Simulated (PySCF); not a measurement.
Diamond: Hartree–Fock at its full settings (Gaussian bases up to quadruple zeta, k-mesh extrapolated for the gap) and at cheaper ones, in a cell of 2 atoms.

```tsv
level and setting	equilibrium lattice constant a (Å)	bulk modulus (GPa)	band gap (eV)
Hartree–Fock (PySCF)	3.550	501	12.45
Hartree–Fock/6-31G* (PySCF)	3.560	497	13.67
Hartree–Fock/GTH-DZVP (PySCF)	3.532	508	(withheld)
```

The full settings' gap runs from Γ to the conduction-band minimum between Γ and X. The cheaper settings' gaps run from Γ to X itself, on a 4×4×4 k-mesh, and so lie higher for that reason too. The GTH-DZVP row uses GTH-PADE pseudopotentials, which were made for LDA.

Question: Estimate the withheld entries.

Answer: 
- Hartree–Fock/GTH-DZVP (PySCF), band gap (eV): 13.95

Largest shifts from the full settings: lattice constant a -0.51 % (Hartree–Fock/GTH-DZVP), against a difference of -0.08 % of the full result from the reference 3.553 Å (measured, static lattice: zero-point anharmonic expansion removed, our sources range from 3.543 to 3.555; as tabulated in Mejia-Rodriguez and Trickey (2018), arXiv:1807.09216); bulk modulus +1.4 % (Hartree–Fock/GTH-DZVP), against a difference of +10.1 % of the full result from the reference 455 GPa (measured, 0 K value with the zero-point phonon effect removed; as tabulated in Mejia-Rodriguez and Trickey (2018), arXiv:1807.09216); band gap +1.50 eV (Hartree–Fock/GTH-DZVP; much of it from the different end point, as the full settings' own Γ–X gap is 13.10 eV), against a difference of +6.97 eV of the full result from the reference 5.48 eV (measured, low temperature, zero-point motion not removed; as tabulated in arXiv:1206.3780).

The full settings aren't shown to be converged themselves.

Cells: Hartree–Fock at the level's own relaxed cell for 2 of them, at the measured cell for 1 of them; Hartree–Fock/6-31G* at the level's own relaxed cell for 2 of them, at the measured cell for 1 of them; Hartree–Fock/GTH-DZVP at the level's own relaxed cell for 2 of them, at the measured cell for 1 of them.

Run with cheap settings on purpose, which may leave them unconverged: Hartree–Fock/6-31G*, Hartree–Fock/GTH-DZVP.
